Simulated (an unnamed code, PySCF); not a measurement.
Molecule: o=c=s, COS, net charge 0, singlet state. SMILES: S=C=O
Coordinates optimised at B3LYP-D3(BJ)/def2-TZVP (unnamed code):
```
C
O 1 1.1555
S 1 1.5622 2 180.00
```
Charge 0, spin multiplicity 1.

MP2/6-31G* beside other levels, property by property. Conventions: non-relativistic; no dispersion term unless named; open shells spin-unrestricted; spin-orbit terms left out; valence correlation only; 6-31G* and kin with 6d, 5d where marked; atomisation electronic, to ground-state atoms. Basis-set limits of correlation are two-point, X^-3; Hartree-Fock from the larger set. Ab initio and DFT rows: single points at B3LYP-D3(BJ) geometries (unnamed code), with unscaled harmonic terms from B3LYP/6-31G* at its own minima, enthalpies of formation by atomisation with measured atoms.

Measured values: G2/97 table in ASE (Curtiss et al.); they hold spin-orbit and core effects, anharmonicity. Coupled cluster (unnamed code) is a level with limits of its own, used here on species with T1 under 0.025 (0.045 for open shells) and stable references: CCSD(T)/CBS(cc-pV(T+d)Z,cc-pV(Q+d)Z).

```tsv
property	MP2/6-31G* (unnamed code)	B3LYP/STO-3G (unnamed code)	PBE0/def2-TZVPD (unnamed code)	M06-2X/def2-TZVPD (PySCF)	to compare with
proton affinity at S (heteroatom site), enthalpy at 298 K, to O=C=[SH+] (kcal/mol)	142.9	195.8	148.2	146.8	149.6 coupled cluster
enthalpy of formation at 298 K (kcal/mol)	-24.6	-30.4	-37.9	-36.0	-33.1 measured
atomisation energy (kcal/mol)	325.0	330.8	338.3	336.4	333.8 coupled cluster
```

As the rows show:
- proton affinity at S (heteroatom site), enthalpy at 298 K, to O=C=[SH+]: MP2/6-31G* lies 6.7 kcal/mol below coupled cluster.
- enthalpy of formation at 298 K: MP2/6-31G* lies 8.5 kcal/mol above the measured value.
- atomisation energy: MP2/6-31G* lies 8.8 kcal/mol below coupled cluster.

The properties are those with a value to compare with, at most eight drawn at random. No case is left out for the size of its miss. Left out are saddle points of the reference geometry, anions that the best level run finds unbound, excited spin states, species near biochemistry, cases with under five habitual levels, runs that failed or whose electronic state is in doubt, and table entries that another table contradicts.
